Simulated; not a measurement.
# Al2N (doublet): PBE, r2SCAN, PBE0, B3LYP, wB97X-V, wB97M-V, B2PLYP, RPA-PBE over vertical spin and charge gaps, cc-pVTZ, part 2 of 3

Gaussian basis; cc-pVTZ, all electrons in the functionals, frozen cores in the correlation of double hybrids and RPA.

### 16 B3LYP, charge 1, singlet

File in.yaml:

```yaml
crystal:
  periodic: [false, false, false]
  atoms:
    - {symbol: Al, position_ang: [0.000000, 0.000000, 1.714500]}
    - {symbol: N, position_ang: [0.000000, 0.000000, 0.000000]}
    - {symbol: Al, position_ang: [0.000000, 0.000000, -1.714500]}
basis:
  gaussian: {orbitals: cc-pVTZ}
total_charge: 1
magnetization: {spin_polarized: true, initial_magnetization: 0}
hamiltonian: {xc: {name: B3LYP}}
```

Started as:

```console
> dft run in.yaml --threads 1 --pin off --events-out ev --progress --plain --max-ram 4096MiB --backend cpu
```

What it wrote (excerpt; [...] marks lines left out):

```text
Functional definition: B3LYP
  name "B3LYP"
  cite "Stephens, Devlin, Chabalowski & Frisch, J. Phys. Chem. 98, 11623 (1994) doi:10.1021/j100096a001"
  cite "Becke, Phys. Rev. A 38, 3098 (1988) doi:10.1103/PhysRevA.38.3098"
  cite "Lee, Yang & Parr, Phys. Rev. B 37, 785 (1988) doi:10.1103/PhysRevB.37.785"
  cite "Vosko, Wilk & Nusair, Can. J. Phys. 58, 1200 (1980) doi:10.1139/p80-159"
[...]
745 factors; their error is unknown
[...]
mean field -14677.20166607 eV, -539.3772126635 hartree, gradient 1.8e-5 eV, S^2 0.704929; 7 other end points of the search recorded, 0 dependent functions left out
reference -14677.20186791 eV, -539.3772200810 hartree; 16, 16 occupied and 82, 82 virtual orbitals, 745 factors
Total energy: -14677.20186791 eV, -539.3772200810 hartree
```

It took 11 s on 1 thread of AMD EPYC 7R13, shared host; peak memory 0.27 GiB.

From the report: ⟨S²⟩ of the determinant 0.705 (pure singlet: 0.00). The determinant is far from a pure spin state, so its energy mixes those of several spin states (harmless only where they are near-degenerate, as at dissociation).

From charge 0, doublet: +179.5 kcal/mol.

### 17 B3LYP, charge 1, triplet

Changes to in.yaml since step 16:

```diff
@@ -9,3 +9,3 @@
 total_charge: 1
-magnetization: {spin_polarized: true, initial_magnetization: 0}
+magnetization: {spin_polarized: true, initial_magnetization: 2}
 hamiltonian: {xc: {name: B3LYP}}
```

Started as:

```console
> dft run in.yaml --threads 2 --pin off --events-out ev --progress --plain --max-ram 24576MiB --backend cuda --devices 0, --max-vram 18GiB
```

What it wrote (excerpt; [...] marks lines left out):

```text
Functional definition: B3LYP
  name "B3LYP"
  cite "Stephens, Devlin, Chabalowski & Frisch, J. Phys. Chem. 98, 11623 (1994) doi:10.1021/j100096a001"
  cite "Becke, Phys. Rev. A 38, 3098 (1988) doi:10.1103/PhysRevA.38.3098"
  cite "Lee, Yang & Parr, Phys. Rev. B 37, 785 (1988) doi:10.1103/PhysRevB.37.785"
  cite "Vosko, Wilk & Nusair, Can. J. Phys. 58, 1200 (1980) doi:10.1139/p80-159"
[...]
745 factors; their error is unknown
[...]
mean field -14676.89302651 eV, -539.3658703689 hartree, gradient 2.9e-5 eV, S^2 2.004467; 5 other end points of the search recorded, 0 dependent functions left out
reference -14676.89322670 eV, -539.3658777258 hartree; 17, 15 occupied and 81, 83 virtual orbitals, 745 factors
Total energy: -14676.89322670 eV, -539.3658777258 hartree
```

It took 6 s on 1 × H100 (card shared with other runs) with 2 threads of AMD EPYC 7R13, shared host; peak host memory 0.79 GiB.

From the report: ⟨S²⟩ of the determinant 2.004 (pure triplet: 2.00).

From charge 0, doublet: +186.6 kcal/mol.

### 18 wB97X-V, charge 0, doublet

Changes to in.yaml since step 17:

```diff
@@ -8,4 +8,3 @@
   gaussian: {orbitals: cc-pVTZ}
-total_charge: 1
-magnetization: {spin_polarized: true, initial_magnetization: 2}
-hamiltonian: {xc: {name: B3LYP}}
+magnetization: {spin_polarized: true, initial_magnetization: 1}
+hamiltonian: {xc: {name: wB97X-V}}
```

Same command.

What it wrote (excerpt; [...] marks lines left out):

```text
Functional definition: wB97X-V
  name "wB97X-V"
  cite "Mardirossian & Head-Gordon, Phys. Chem. Chem. Phys. 16, 9904 (2014) doi:10.1039/C3CP54374A"
  cite "Becke, J. Chem. Phys. 107, 8554 (1997) doi:10.1063/1.475007"
  cite "Vydrov & Van Voorhis, J. Chem. Phys. 133, 244103 (2010) doi:10.1063/1.3521275"
[...]
      + integral(e_c_pw_opposite_spin*poly(b97_u_opposite, cos0, cos1)) + vv10(b, c)
739 factors; their error is unknown
153 factors; integrals over basis functions are off by at most 7.0e-5 eV
[...]
mean field -14680.51690260 eV, -539.4990453588 hartree, gradient 2.2e-5 eV, S^2 0.767698; 2 other end points of the search recorded, 0 dependent functions left out
reference -14680.51690138 eV, -539.4990453139 hartree; 17, 16 occupied and 81, 82 virtual orbitals, 739 factors
Total energy: -14680.51690138 eV, -539.4990453139 hartree
```

Run time: 6 s. Hardware: 1 × H100 (card shared with other runs) with 2 threads of AMD EPYC 7R13, shared host; peak host memory 0.84 GiB.

From the report: ⟨S²⟩ of the determinant 0.768 (pure doublet: 0.75).

### 19 wB97X-V, charge 1, triplet

Changes to in.yaml since step 18:

```diff
@@ -8,3 +8,4 @@
   gaussian: {orbitals: cc-pVTZ}
-magnetization: {spin_polarized: true, initial_magnetization: 1}
+total_charge: 1
+magnetization: {spin_polarized: true, initial_magnetization: 2}
 hamiltonian: {xc: {name: wB97X-V}}
```

The command is unchanged.

What it wrote (excerpt; [...] marks lines left out):

```text
Functional definition: wB97X-V
  name "wB97X-V"
  cite "Mardirossian & Head-Gordon, Phys. Chem. Chem. Phys. 16, 9904 (2014) doi:10.1039/C3CP54374A"
  cite "Becke, J. Chem. Phys. 107, 8554 (1997) doi:10.1063/1.475007"
  cite "Vydrov & Van Voorhis, J. Chem. Phys. 133, 244103 (2010) doi:10.1063/1.3521275"
[...]
      + integral(e_c_pw_opposite_spin*poly(b97_u_opposite, cos0, cos1)) + vv10(b, c)
739 factors; their error is unknown
153 factors; integrals over basis functions are off by at most 7.0e-5 eV
[...]
mean field -14672.77607415 eV, -539.2145751601 hartree, gradient 3.5e-5 eV, S^2 2.003855; 1 other end points of the search recorded, 0 dependent functions left out
reference -14672.77607373 eV, -539.2145751448 hartree; 17, 15 occupied and 81, 83 virtual orbitals, 739 factors
Total energy: -14672.77607373 eV, -539.2145751448 hartree
```

It took 6.5 s on 1 × H100 (card shared with other runs) with 2 threads of AMD EPYC 7R13, shared host; peak host memory 0.83 GiB.

From the report: ⟨S²⟩ of the determinant 2.004 (pure triplet: 2.00).

From charge 0, doublet: +178.5 kcal/mol.

### 20 wB97M-V, charge 0, doublet

Changes to in.yaml since step 19:

```diff
@@ -8,4 +8,4 @@
   gaussian: {orbitals: cc-pVTZ}
-total_charge: 1
-magnetization: {spin_polarized: true, initial_magnetization: 2}
-hamiltonian: {xc: {name: wB97X-V}}
+magnetization: {spin_polarized: true, initial_magnetization: 1}
+hamiltonian: {xc: {name: wB97M-V}}
+output: {orbitals: {seedname: orbitals}}
```

Launched as before.

What it wrote (excerpt; [...] marks lines left out):

```text
Functional definition: wB97M-V
  name "wB97M-V"
  cite "Mardirossian & Head-Gordon, J. Chem. Phys. 144, 214110 (2016) doi:10.1063/1.4952647"
  cite "Becke, J. Chem. Phys. 107, 8554 (1997) doi:10.1063/1.475007"
  cite "Vydrov & Van Voorhis, J. Chem. Phys. 133, 244103 (2010) doi:10.1063/1.3521275"
  # Of w^i u^j: cxij and so on, Table III.
[...]
  gx(w, u) = 1 - cx + cx01*u + cx10*w
[...]
      + integral(e_c_pw_mod_opposite_spin*gos(b97_w_opposite, b97_u_opposite)) + vv10(b, c)
721 factors; their error is unknown
153 factors; integrals over basis functions are off by at most 7.0e-5 eV
[...]
mean field -14682.57003992 eV, -539.5744967635 hartree, gradient 3.0e-5 eV, S^2 0.759647; 2 other end points of the search recorded, 0 dependent functions left out
reference -14682.57007544 eV, -539.5744980690 hartree; 17, 16 occupied and 81, 82 virtual orbitals, 721 factors
Total energy: -14682.57007544 eV, -539.5744980690 hartree
```

Run time: 4.6 s. Hardware: 1 × H100 (card shared with other runs) with 2 threads of AMD EPYC 7R13, shared host; peak host memory 0.86 GiB.

From the report: ⟨S²⟩ of the determinant 0.760 (pure doublet: 0.75).

### 21 wB97M-V, charge 0, quartet

Changes to in.yaml since step 20:

```diff
@@ -8,3 +8,3 @@
   gaussian: {orbitals: cc-pVTZ}
-magnetization: {spin_polarized: true, initial_magnetization: 1}
+magnetization: {spin_polarized: true, initial_magnetization: 3}
 hamiltonian: {xc: {name: wB97M-V}}
```

Same command.

What it wrote (excerpt; [...] marks lines left out):

```text
Functional definition: wB97M-V
  name "wB97M-V"
  cite "Mardirossian & Head-Gordon, J. Chem. Phys. 144, 214110 (2016) doi:10.1063/1.4952647"
  cite "Becke, J. Chem. Phys. 107, 8554 (1997) doi:10.1063/1.475007"
  cite "Vydrov & Van Voorhis, J. Chem. Phys. 133, 244103 (2010) doi:10.1063/1.3521275"
  # Of w^i u^j: cxij and so on, Table III.
[...]
  gx(w, u) = 1 - cx + cx01*u + cx10*w
[...]
      + integral(e_c_pw_mod_opposite_spin*gos(b97_w_opposite, b97_u_opposite)) + vv10(b, c)
721 factors; their error is unknown
153 factors; integrals over basis functions are off by at most 7.0e-5 eV
[...]
mean field -14679.06298225 eV, -539.4456147715 hartree, gradient 2.9e-5 eV, S^2 3.776126; 3 other end points of the search recorded, 0 dependent functions left out
reference -14679.06301401 eV, -539.4456159386 hartree; 18, 15 occupied and 80, 83 virtual orbitals, 721 factors
Total energy: -14679.06301401 eV, -539.4456159386 hartree
```

Run time: 10 s. Hardware: 1 × H100 (card shared with other runs) with 2 threads of AMD EPYC 7R13, shared host; peak host memory 0.86 GiB.

From the report: ⟨S²⟩ of the determinant 3.776 (pure quartet: 3.75).

From charge 0, doublet: +80.9 kcal/mol.

### 22 wB97M-V, charge 1, singlet

Changes to in.yaml since step 21:

```diff
@@ -8,3 +8,4 @@
   gaussian: {orbitals: cc-pVTZ}
-magnetization: {spin_polarized: true, initial_magnetization: 3}
+total_charge: 1
+magnetization: {spin_polarized: true, initial_magnetization: 0}
 hamiltonian: {xc: {name: wB97M-V}}
```

Started as:

```console
> dft run in.yaml --threads 1 --pin off --events-out ev --progress --plain --max-ram 4096MiB --backend cpu
```

What it wrote (excerpt; [...] marks lines left out):

```text
Functional definition: wB97M-V
  name "wB97M-V"
  cite "Mardirossian & Head-Gordon, J. Chem. Phys. 144, 214110 (2016) doi:10.1063/1.4952647"
  cite "Becke, J. Chem. Phys. 107, 8554 (1997) doi:10.1063/1.475007"
  cite "Vydrov & Van Voorhis, J. Chem. Phys. 133, 244103 (2010) doi:10.1063/1.3521275"
  # Of w^i u^j: cxij and so on, Table III.
[...]
  gx(w, u) = 1 - cx + cx01*u + cx10*w
[...]
      + integral(e_c_pw_mod_opposite_spin*gos(b97_w_opposite, b97_u_opposite)) + vv10(b, c)
721 factors; their error is unknown
153 factors; integrals over basis functions are off by at most 7.0e-5 eV
[...]
mean field -14674.95443385 eV, -539.2946284026 hartree, gradient 2.4e-5 eV, S^2 0.823857; 5 other end points of the search recorded, 0 dependent functions left out
reference -14674.95447385 eV, -539.2946298727 hartree; 16, 16 occupied and 82, 82 virtual orbitals, 721 factors
Total energy: -14674.95447385 eV, -539.2946298727 hartree
```

Run time: 33 s. Hardware: 1 thread of AMD EPYC 7R13, shared host; peak memory 0.39 GiB.

From the report: ⟨S²⟩ of the determinant 0.824 (pure singlet: 0.00). The determinant is far from a pure spin state, so its energy mixes those of several spin states (harmless only where they are near-degenerate, as at dissociation).

From charge 0, doublet: +175.6 kcal/mol.

### 23 wB97M-V, charge 1, triplet

Changes to in.yaml since step 22:

```diff
@@ -9,4 +9,4 @@
 total_charge: 1
-magnetization: {spin_polarized: true, initial_magnetization: 0}
+magnetization: {spin_polarized: true, initial_magnetization: 2}
 hamiltonian: {xc: {name: wB97M-V}}
-output: {orbitals: {seedname: orbitals}}
+output: {forces: true, orbitals: {seedname: orbitals}}
```

Started as:

```console
> dft run in.yaml --threads 2 --pin off --events-out ev --progress --plain --max-ram 24576MiB --backend cuda --devices 0, --max-vram 18GiB
```

What it wrote:

```text
Functional definition: wB97M-V
  name "wB97M-V"
  cite "Mardirossian & Head-Gordon, J. Chem. Phys. 144, 214110 (2016) doi:10.1063/1.4952647"
  cite "Becke, J. Chem. Phys. 107, 8554 (1997) doi:10.1063/1.475007"
  cite "Vydrov & Van Voorhis, J. Chem. Phys. 133, 244103 (2010) doi:10.1063/1.3521275"
  # Of w^i u^j: cxij and so on, Table III.
  parameter omega = 0.3/bohr
  parameter cx = 0.15
  parameter cx01 = 1.007
  parameter cx10 = 0.259
  parameter css00 = 0.443
  parameter css04 = -1.437
  parameter css10 = -4.535
  parameter css20 = -3.390
  parameter css43 = 4.278
  parameter cos00 = 1.000
  parameter cos10 = 1.358
  parameter cos20 = 2.924
  parameter cos21 = -8.812
  parameter cos60 = -1.390
  parameter cos61 = 9.142
  parameter b = 6.0
  parameter c = 0.01
  gx(w, u) = 1 - cx + cx01*u + cx10*w
  gss(w, u) = css00 + css04*u^4 + css10*w + css20*w^2 + css43*w^4*u^3
  gos(w, u) = cos00 + cos10*w + (cos20 + cos21*u)*w^2 + (cos60 + cos61*u)*w^6
  exchange = spin_sum(e_x_unif_sr(omega)*gx(b97_w, b97_u_x)) + cx*exact_x_sr(omega) + exact_x_lr(omega)
  correlation = spin_sum(e_c_pw_mod_same_spin*gss(b97_w, b97_u_same))
      + integral(e_c_pw_mod_opposite_spin*gos(b97_w_opposite, b97_u_opposite)) + vv10(b, c)
721 factors; their error is unknown
153 factors; integrals over basis functions are off by at most 7.0e-5 eV
mean field evaluation 1: about -14646.4394 eV, gradient 8.2e1 eV
mean field evaluation 2: about -14564.4419 eV, gradient 1.1e2 eV
mean field evaluation 4: about -14674.3410 eV, gradient 7.2e0 eV
mean field evaluation 8: about -14674.6542 eV, gradient 5.1e-2 eV
mean field evaluation 16: about -14674.6703 eV, gradient 1.1e-4 eV
mean field -14674.67025379 eV, -539.2841849782 hartree, gradient 2.2e-5 eV, S^2 2.002552; 1 other end points of the search recorded, 0 dependent functions left out
the calculation of the forces begins
reference -14674.67029330 eV, -539.2841864301 hartree; 17, 15 occupied and 81, 83 virtual orbitals, 721 factors
Total energy: -14674.67029330 eV, -539.2841864301 hartree
Atom 0 at     0.000000     0.000000     1.714500 Å, force     0.000000    -0.000000    -1.009621 eV/Å
Atom 1 at     0.000000     0.000000     0.000000 Å, force    -0.000000     0.000000     0.000000 eV/Å
Atom 2 at     0.000000     0.000000    -1.714500 Å, force     0.000000    -0.000000     1.009621 eV/Å
Dipole moment:    -0.000000    -0.000000    -0.000000 e Å
```

Wall time 6.5 s (1 × H100 (card shared with other runs) with 2 threads of AMD EPYC 7R13, shared host); peak host memory 0.87 GiB.

From the report: ⟨S²⟩ of the determinant 2.003 (pure triplet: 2.00).

From charge 0, doublet: +182.2 kcal/mol.

### 24 B2PLYP, charge 0, doublet

File in.yaml:

```yaml
crystal:
  periodic: [false, false, false]
  atoms:
    - {symbol: Al, position_ang: [0.000000, 0.000000, 1.714500]}
    - {symbol: N, position_ang: [0.000000, 0.000000, 0.000000]}
    - {symbol: Al, position_ang: [0.000000, 0.000000, -1.714500]}
basis:
  gaussian: {orbitals: cc-pVTZ}
magnetization: {spin_polarized: true, initial_magnetization: 1}
hamiltonian: {xc: {name: B2PLYP}}
correlation: {electrons: outside_noble_gas}
```

Same command.

What it wrote (excerpt; [...] marks lines left out):

```text
Functional definition: B2PLYP
  name "B2PLYP"
  cite "Grimme, J. Chem. Phys. 124, 034108 (2006) doi:10.1063/1.2148954"
  cite "Becke, Phys. Rev. A 38, 3098 (1988) doi:10.1103/PhysRevA.38.3098"
  cite "Lee, Yang & Parr, Phys. Rev. B 37, 785 (1988) doi:10.1103/PhysRevB.37.785"
[...]
617 factors; integrals over basis functions are off by at most 1.2e-3 eV
[...]
mean field -14673.50423430 eV, -539.2413345521 hartree, gradient 3.7e-6 eV, S^2 0.772267; 6 other end points of the search recorded, 0 dependent functions left out
11 core orbitals not correlated: weight in the atoms' cores, before any rotation towards them, 1.000 or more for the frozen orbitals, at most 0.000 for the correlated occupied ones
reference -14673.50435327 eV, -539.2413389241 hartree; 6, 5 occupied and 81, 82 virtual orbitals, 617 factors
second order -11.34413713 eV of doubles, -0.00000000 eV of singles
Total energy: -14676.56727029 eV, -539.3538990487 hartree
```

Run time: 3.7 s. Hardware: 1 × H100 (card shared with other runs) with 2 threads of AMD EPYC 7R13, shared host; peak host memory 0.77 GiB.

From the report: ⟨S²⟩ of the determinant 0.772 (pure doublet: 0.75).

### 25 B2PLYP, charge 0, quartet

Changes to in.yaml since step 24:

```diff
@@ -8,3 +8,3 @@
   gaussian: {orbitals: cc-pVTZ}
-magnetization: {spin_polarized: true, initial_magnetization: 1}
+magnetization: {spin_polarized: true, initial_magnetization: 3}
 hamiltonian: {xc: {name: B2PLYP}}
```

The command is unchanged.

What it wrote (excerpt; [...] marks lines left out):

```text
Functional definition: B2PLYP
  name "B2PLYP"
  cite "Grimme, J. Chem. Phys. 124, 034108 (2006) doi:10.1063/1.2148954"
  cite "Becke, Phys. Rev. A 38, 3098 (1988) doi:10.1103/PhysRevA.38.3098"
  cite "Lee, Yang & Parr, Phys. Rev. B 37, 785 (1988) doi:10.1103/PhysRevB.37.785"
[...]
617 factors; integrals over basis functions are off by at most 1.2e-3 eV
[...]
mean field -14670.55553183 eV, -539.1329717350 hartree, gradient 8.5e-6 eV, S^2 3.813375; 4 other end points of the search recorded, 0 dependent functions left out
11 core orbitals not correlated: weight in the atoms' cores, before any rotation towards them, 1.000 or more for the frozen orbitals, at most 0.000 for the correlated occupied ones
reference -14670.55564910 eV, -539.1329760446 hartree; 7, 4 occupied and 80, 83 virtual orbitals, 617 factors
second order -10.34902503 eV of doubles, -0.00000000 eV of singles
Total energy: -14673.34988586 eV, -539.2356623515 hartree
```

Wall time 7.5 s (1 × H100 (card shared with other runs) with 2 threads of AMD EPYC 7R13, shared host); peak host memory 0.77 GiB.

From the report: ⟨S²⟩ of the determinant 3.813 (pure quartet: 3.75).

From charge 0, doublet: +74.2 kcal/mol.

### 26 B2PLYP, charge 1, singlet

Changes to in.yaml since step 25:

```diff
@@ -8,3 +8,4 @@
   gaussian: {orbitals: cc-pVTZ}
-magnetization: {spin_polarized: true, initial_magnetization: 3}
+total_charge: 1
+magnetization: {spin_polarized: true, initial_magnetization: 0}
 hamiltonian: {xc: {name: B2PLYP}}
```

Started as:

```console
> dft run in.yaml --threads 1 --pin off --events-out ev --progress --plain --max-ram 4096MiB --backend cpu
```

What it wrote (excerpt; [...] marks lines left out):

```text
Functional definition: B2PLYP
  name "B2PLYP"
  cite "Grimme, J. Chem. Phys. 124, 034108 (2006) doi:10.1063/1.2148954"
  cite "Becke, Phys. Rev. A 38, 3098 (1988) doi:10.1103/PhysRevA.38.3098"
  cite "Lee, Yang & Parr, Phys. Rev. B 37, 785 (1988) doi:10.1103/PhysRevB.37.785"
[...]
617 factors; integrals over basis functions are off by at most 1.2e-3 eV
[...]
mean field -14666.26209738 eV, -538.9751909292 hartree, gradient 1.8e-6 eV, S^2 0.905994; 8 other end points of the search recorded, 0 dependent functions left out
11 core orbitals not correlated: weight in the atoms' cores, before any rotation towards them, 1.000 or more for the frozen orbitals, at most 0.000 for the correlated occupied ones
reference -14666.26222444 eV, -538.9751955985 hartree; 5, 5 occupied and 82, 82 virtual orbitals, 617 factors
second order -9.95288899 eV of doubles, -0.00000000 eV of singles
Total energy: -14668.94950446 eV, -539.0739513180 hartree
```

Wall time 15 s (1 thread of AMD EPYC 7R13, shared host); peak memory 0.27 GiB.

From the report: ⟨S²⟩ of the determinant 0.906 (pure singlet: 0.00). The determinant is far from a pure spin state, so its energy mixes those of several spin states (harmless only where they are near-degenerate, as at dissociation).

From charge 0, doublet: +175.7 kcal/mol.

### 27 B2PLYP, charge 1, triplet

Changes to in.yaml since step 26:

```diff
@@ -9,3 +9,3 @@
 total_charge: 1
-magnetization: {spin_polarized: true, initial_magnetization: 0}
+magnetization: {spin_polarized: true, initial_magnetization: 2}
 hamiltonian: {xc: {name: B2PLYP}}
```

Started as:

```console
> dft run in.yaml --threads 2 --pin off --events-out ev --progress --plain --max-ram 24576MiB --backend cuda --devices 0, --max-vram 18GiB
```

What it wrote (excerpt; [...] marks lines left out):

```text
Functional definition: B2PLYP
  name "B2PLYP"
  cite "Grimme, J. Chem. Phys. 124, 034108 (2006) doi:10.1063/1.2148954"
  cite "Becke, Phys. Rev. A 38, 3098 (1988) doi:10.1103/PhysRevA.38.3098"
  cite "Lee, Yang & Parr, Phys. Rev. B 37, 785 (1988) doi:10.1103/PhysRevB.37.785"
[...]
617 factors; integrals over basis functions are off by at most 1.2e-3 eV
[...]
mean field -14666.09213186 eV, -538.9689448115 hartree, gradient 6.8e-6 eV, S^2 2.006594; 2 other end points of the search recorded, 0 dependent functions left out
11 core orbitals not correlated: weight in the atoms' cores, before any rotation towards them, 1.000 or more for the frozen orbitals, at most 0.000 for the correlated occupied ones
reference -14666.09225841 eV, -538.9689494621 hartree; 6, 4 occupied and 81, 83 virtual orbitals, 617 factors
second order -9.67442078 eV of doubles, -0.00000000 eV of singles
Total energy: -14668.70435202 eV, -539.0649421318 hartree
```

Run time: 6 s. Hardware: 1 × H100 (card shared with other runs) with 2 threads of AMD EPYC 7R13, shared host; peak host memory 0.77 GiB.

From the report: ⟨S²⟩ of the determinant 2.007 (pure triplet: 2.00).

From charge 0, doublet: +181.3 kcal/mol.

### 28 RPA-PBE, charge 0, doublet

File in.yaml:

```yaml
crystal:
  periodic: [false, false, false]
  atoms:
    - {symbol: Al, position_ang: [0.000000, 0.000000, 1.714500]}
    - {symbol: N, position_ang: [0.000000, 0.000000, 0.000000]}
    - {symbol: Al, position_ang: [0.000000, 0.000000, -1.714500]}
basis:
  gaussian: {orbitals: cc-pVTZ}
magnetization: {spin_polarized: true, initial_magnetization: 1}
hamiltonian: {xc: {name: PBE}}
correlation: {method: rpa, electrons: outside_noble_gas}
```

Launched as before.

What it wrote (excerpt; [...] marks lines left out):

```text
Functional definition: PBE
  name "PBE"
  cite "Perdew, Burke & Ernzerhof, Phys. Rev. Lett. 77, 3865 (1996) doi:10.1103/PhysRevLett.77.3865"
  parent pbe
[...]
617 factors; integrals over basis functions are off by at most 1.2e-3 eV
[...]
mean field -14674.87425525 eV, -539.2916818932 hartree, gradient 1.6e-6 eV, S^2 0.754879; 6 other end points of the search recorded, 0 dependent functions left out
11 core orbitals not correlated: weight in the atoms' cores, before any rotation towards them, 1.000 or more for the frozen orbitals, at most 0.000 for the correlated occupied ones
reference -14646.69109315 eV, -538.2559697893 hartree; 6, 5 occupied and 81, 82 virtual orbitals, 617 factors
Total energy: -14661.40443301 eV, -538.7966750564 hartree
```

Run time: 13 s. Hardware: 1 × H100 (card shared with other runs) with 2 threads of AMD EPYC 7R13, shared host; peak host memory 0.86 GiB.

From the report: ⟨S²⟩ of the determinant 0.755 (pure doublet: 0.75).

(Part 2 of 3 ends here.)
